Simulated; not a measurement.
# AlBSiH (doublet): relaxing a cheap start

Where does this start of AlBSiH (doublet) end when it is relaxed?

Program: an electronic-structure code, Gaussian basis. Level of theory: UKS PBE0/def2-TZVP. These are calculated values, not measurements.

### 1 Starting geometry

4 atoms, charge 0, spin multiplicity 2.

Atoms are counted from 1 here; the program's logs count them from 0.

Bond lengths: B1–Al2 1.958 Å, Al2–Si3 2.339 Å, Al2–H4 1.827 Å. Angles: B1–Al2–Si3 172.6°, B1–Al2–H4 127.2°, Si3–Al2–H4 60.2°.

The start was built by rule and, where that kept it together, relaxed with GFN2-xTB. Sticks and bond lists go by distance. 

### 2 Relaxation

in.yaml

```yaml
crystal:
  periodic: [false, false, false]
  atoms:
    - {symbol: B, position_ang: [-2.607967, -0.368657, -0.001921]}
    - {symbol: Al, position_ang: [-0.681919, -0.018027, -0.000198]}
    - {symbol: Si, position_ang: [1.653846, 0.101384, 0.000704]}
    - {symbol: H, position_ang: [0.143738, 1.611752, 0.006286]}
basis:
  gaussian: {orbitals: def2-TZVP}
magnetization: {spin_polarized: true, initial_magnetization: 1}
hamiltonian: {xc: pbe0}
relax: {f_tol: 0.004, max_steps: 80}
```

Run with:

```sh
> dft run in.yaml --threads 1 --pin off --events-out ev --progress --plain --max-ram 2176MiB
```

The log of the run:

```text
Functional definition: PBE0
  name "PBE0"
  cite "Adamo & Barone, J. Chem. Phys. 110, 6158 (1999) doi:10.1063/1.478522"
  cite "Perdew, Burke & Ernzerhof, Phys. Rev. Lett. 77, 3865 (1996) doi:10.1103/PhysRevLett.77.3865"
  parent pbe
  parameter a = 0.25
  parameter kappa = 0.804
  parameter beta = 0.06672455060314922
  exchange = (1 - a)*pbe_x(kappa = kappa, mu = beta*pi^2/3) + a*exact_x
  correlation = pbe_c(beta = beta)
760 factors; their error is unknown
mean field evaluation 1: about -15150.6634 eV, gradient 1.2e1 eV
mean field evaluation 2: about -15130.1510 eV, gradient 4.1e1 eV
mean field evaluation 4: about -15152.1277 eV, gradient 2.5e0 eV
mean field evaluation 8: about -15152.2117 eV, gradient 2.5e-1 eV
mean field evaluation 16: about -15152.6073 eV, gradient 5.3e-2 eV
mean field evaluation 32: about -15152.8167 eV, gradient 2.5e-5 eV
mean field evaluation 64: about -15153.0558 eV, gradient 1.6e-4 eV
mean field evaluation 96: about -15152.8126 eV, gradient 1.1e-4 eV
mean field evaluation 128: about -15152.8126 eV, gradient 1.6e-6 eV
mean field evaluation 160: about -15152.5309 eV, gradient 3.1e0 eV
mean field -15153.05581181 eV, -556.8645299739 hartree, gradient 9.3e-6 eV, S^2 1.642690; 15 other end points of the search recorded, 0 dependent functions left out
the calculation of the forces begins
reference -15153.05584037 eV, -556.8645310234 hartree; 17, 16 occupied and 94, 95 virtual orbitals, 760 factors
relax step   1: F+E_penalty+E_count = -15153.05581181 eV  Δ(F+E_penalty+E_count) = +0.000e0 eV  max|allowed force component| = 1.789e0 eV/Å  Δτ_max = 0.0000 Å  (514 SCF iters, accepted)
these checks for a lower state are left out or cut short: starts, cluster_reference, orbital_swaps, neighbouring_geometries, increment
760 factors; their error is unknown
mean field evaluation 192: about -15153.1924 eV, gradient 4.6e-6 eV
mean field -15153.38222684 eV, -556.8765255049 hartree, gradient 8.0e-6 eV, S^2 1.610813; 1 other end points of the search recorded, 0 dependent functions left out
the calculation of the forces begins
reference -15153.38225478 eV, -556.8765265318 hartree; 17, 16 occupied and 94, 95 virtual orbitals, 760 factors
relax step   2: F+E_penalty+E_count = -15153.38222684 eV  Δ(F+E_penalty+E_count) = -3.264e-1 eV  max|allowed force component| = 7.378e-1 eV/Å  Δτ_max = 0.1971 Å  (153 SCF iters, accepted)
these checks for a lower state are left out or cut short: starts, cluster_reference, orbital_swaps, neighbouring_geometries, increment
760 factors; their error is unknown
mean field -15153.36509100 eV, -556.8758957746 hartree, gradient 9.4e-6 eV, S^2 1.575177; 1 other end points of the search recorded, 0 dependent functions left out
the calculation of the forces begins
reference -15153.36511851 eV, -556.8758967853 hartree; 17, 16 occupied and 94, 95 virtual orbitals, 760 factors
relax step   3: F+E_penalty+E_count = -15153.36509100 eV  Δ(F+E_penalty+E_count) = +1.714e-2 eV  max|allowed force component| = 1.770e0 eV/Å  Δτ_max = 0.1671 Å  (148 SCF iters, rejected (line search))
these checks for a lower state are left out or cut short: starts, cluster_reference, orbital_swaps, neighbouring_geometries, increment
760 factors; their error is unknown
mean field evaluation 224: about -15153.5094 eV, gradient 1.6e-5 eV
mean field -15153.50937072 eV, -556.8811979563 hartree, gradient 4.5e-6 eV, S^2 1.586623; 1 other end points of the search recorded, 0 dependent functions left out
the calculation of the forces begins
reference -15153.50939847 eV, -556.8811989762 hartree; 17, 16 occupied and 94, 95 virtual orbitals, 760 factors
relax step   4: F+E_penalty+E_count = -15153.50937072 eV  Δ(F+E_penalty+E_count) = -1.271e-1 eV  max|allowed force component| = 5.065e-1 eV/Å  Δτ_max = 0.0832 Å  (155 SCF iters, accepted)
these checks for a lower state are left out or cut short: starts, cluster_reference, orbital_swaps, neighbouring_geometries, increment
760 factors; their error is unknown
mean field evaluation 256: about -15153.4302 eV, gradient 3.7e-2 eV
mean field -15153.55651707 eV, -556.8829305527 hartree, gradient 9.8e-6 eV, S^2 1.585544; 1 other end points of the search recorded, 0 dependent functions left out
the calculation of the forces begins
reference -15153.55654497 eV, -556.8829315780 hartree; 17, 16 occupied and 94, 95 virtual orbitals, 760 factors
relax step   5: F+E_penalty+E_count = -15153.55651707 eV  Δ(F+E_penalty+E_count) = -4.715e-2 eV  max|allowed force component| = 2.841e-1 eV/Å  Δτ_max = 0.0994 Å  (148 SCF iters, accepted)
these checks for a lower state are left out or cut short: starts, cluster_reference, orbital_swaps, neighbouring_geometries, increment
760 factors; their error is unknown
mean field evaluation 288: about -15153.4559 eV, gradient 4.1e-6 eV
mean field -15153.57799096 eV, -556.8837197039 hartree, gradient 4.8e-6 eV, S^2 1.582346; 1 other end points of the search recorded, 0 dependent functions left out
the calculation of the forces begins
reference -15153.57801903 eV, -556.8837207352 hartree; 17, 16 occupied and 94, 95 virtual orbitals, 760 factors
relax step   6: F+E_penalty+E_count = -15153.57799096 eV  Δ(F+E_penalty+E_count) = -2.147e-2 eV  max|allowed force component| = 1.359e-1 eV/Å  Δτ_max = 0.1326 Å  (147 SCF iters, accepted)
these checks for a lower state are left out or cut short: starts, cluster_reference, orbital_swaps, neighbouring_geometries, increment
760 factors; their error is unknown
mean field -15153.58256389 eV, -556.8838877559 hartree, gradient 8.9e-6 eV, S^2 1.578818; 1 other end points of the search recorded, 0 dependent functions left out
the calculation of the forces begins
reference -15153.58259192 eV, -556.8838887859 hartree; 17, 16 occupied and 94, 95 virtual orbitals, 760 factors
relax step   7: F+E_penalty+E_count = -15153.58256389 eV  Δ(F+E_penalty+E_count) = -4.573e-3 eV  max|allowed force component| = 7.746e-2 eV/Å  Δτ_max = 0.0464 Å  (135 SCF iters, accepted)
these checks for a lower state are left out or cut short: starts, cluster_reference, orbital_swaps, neighbouring_geometries, increment
760 factors; their error is unknown
mean field evaluation 320: about -15153.5850 eV, gradient 7.1e-6 eV
mean field -15153.58496297 eV, -556.8839759203 hartree, gradient 7.1e-6 eV, S^2 1.578386; 1 other end points of the search recorded, 0 dependent functions left out
the calculation of the forces begins
reference -15153.58499091 eV, -556.8839769470 hartree; 17, 16 occupied and 94, 95 virtual orbitals, 760 factors
relax step   8: F+E_penalty+E_count = -15153.58496297 eV  Δ(F+E_penalty+E_count) = -2.399e-3 eV  max|allowed force component| = 8.641e-2 eV/Å  Δτ_max = 0.0745 Å  (124 SCF iters, accepted)
these checks for a lower state are left out or cut short: starts, cluster_reference, orbital_swaps, neighbouring_geometries, increment
760 factors; their error is unknown
mean field -15153.58529956 eV, -556.8839882897 hartree, gradient 7.0e-6 eV, S^2 1.574983; 1 other end points of the search recorded, 0 dependent functions left out
the calculation of the forces begins
reference -15153.58532748 eV, -556.8839893158 hartree; 17, 16 occupied and 94, 95 virtual orbitals, 760 factors
relax step   9: F+E_penalty+E_count = -15153.58529956 eV  Δ(F+E_penalty+E_count) = -3.366e-4 eV  max|allowed force component| = 1.742e-2 eV/Å  Δτ_max = 0.0076 Å  (129 SCF iters, accepted)
these checks for a lower state are left out or cut short: starts, cluster_reference, orbital_swaps, neighbouring_geometries, increment
760 factors; their error is unknown
mean field evaluation 352: about -15153.5853 eV, gradient 7.5e-2 eV
mean field -15153.58531623 eV, -556.8839889025 hartree, gradient 1.0e-5 eV, S^2 1.575637; 1 other end points of the search recorded, 0 dependent functions left out
the calculation of the forces begins
reference -15153.58534416 eV, -556.8839899288 hartree; 17, 16 occupied and 94, 95 virtual orbitals, 760 factors
relax step  10: F+E_penalty+E_count = -15153.58531623 eV  Δ(F+E_penalty+E_count) = -1.668e-5 eV  max|allowed force component| = 1.151e-4 eV/Å  Δτ_max = 0.0022 Å  (119 SCF iters, accepted)
760 factors; their error is unknown
mean field evaluation 384: about -15153.5385 eV, gradient 1.7e-1 eV
mean field evaluation 416: about -15153.4291 eV, gradient 5.4e-5 eV
mean field evaluation 448: about -15153.5853 eV, gradient 4.5e-5 eV
mean field evaluation 480: about -15153.4417 eV, gradient 2.4e-1 eV
mean field -15153.58531623 eV, -556.8839889025 hartree, gradient 1.0e-5 eV, S^2 1.575637; 16 other end points of the search recorded, 0 dependent functions left out
the calculation of the forces begins
reference -15153.58534416 eV, -556.8839899288 hartree; 17, 16 occupied and 94, 95 virtual orbitals, 760 factors
Total energy: -15153.58534416 eV, -556.8839899288 hartree
Atom 0 at    -2.671374    -0.115484    -0.000950 Å, force     0.000095    -0.000055    -0.000000 eV/Å
Atom 1 at    -0.579662    -0.380925    -0.001588 Å, force    -0.000115     0.000088     0.000000 eV/Å
Atom 2 at     1.565634     0.465728     0.002102 Å, force     0.000018    -0.000035    -0.000000 eV/Å
Atom 3 at     0.193100     1.357133     0.005306 Å, force     0.000002     0.000003     0.000000 eV/Å
Dipole moment:    -0.179512    -0.180511    -0.000735 e Å
```

Run time: 1.9 min. Hardware: 1 thread of Intel Xeon 6975P-C, shared host; peak memory 0.31 GiB.

The steps of the relaxation: (the energy doesn't fall at every step)

| step | energy from step 1 (eV) | largest force component (eV/Å) |
| --- | --- | --- |
| 1 | 0.0000 | 1.7894 |
| 2 | -0.3264 | 0.7378 |
| 3 | -0.3093 | 1.7701 |
| 4 | -0.4536 | 0.5065 |
| 5 | -0.5007 | 0.2841 |
| 6 | -0.5222 | 0.1358 |
| 7 | -0.5268 | 0.0775 |
| 8 | -0.5292 | 0.0864 |
| 9 | -0.5295 | 0.0174 |
| 10 | -0.5295 | 0.0001 |

Distances of close pairs at the start and the end, largest changes first:

| bond | before (Å) | after (Å) | change (Å) |
| --- | --- | --- | --- |
| Si3–H4 | 2.136 | 1.637 | -0.499 |
| B1–Al2 | 1.958 | 2.108 | +0.151 |
| Al2–H4 | 1.827 | 1.902 | +0.075 |
| Al2–Si3 | 2.339 | 2.306 | -0.032 |

Mulliken charges at the end point, from the report:

| atom | value (e) |
| --- | --- |
| B1 | -0.03 |
| Al2 | 0.14 |
| Si3 | -0.14 |
| H4 | 0.02 |

At the end: Bond lengths: B1–Al2 2.108 Å, Al2–Si3 2.306 Å, Al2–H4 1.902 Å, Si3–H4 1.637 Å. Angles: B1–Al2–Si3 151.2°, B1–Al2–H4 106.7°, Si3–Al2–H4 44.5°, Al2–Si3–H4 54.5°, Al2–H4–Si3 81.0°.

### 3 Outcome

| quantity | value |
| --- | --- |
| steps | 10 |
| energy gained | 0.530 eV |
| shift from the start (rms) | 0.323 Å |
| total energy | -15153.5853 eV |
| dipole moment | 1.22 D |
| ⟨S²⟩ | 1.576 |

What this shows: By distance, Si3–H4 formed. Si3–H4 went from 2.136 to 1.637 Å. The determinant is spin-contaminated (excess 0.83). No vibrations were run, so this is a stationary point, not a proven minimum, and this spin need not be the ground state's.
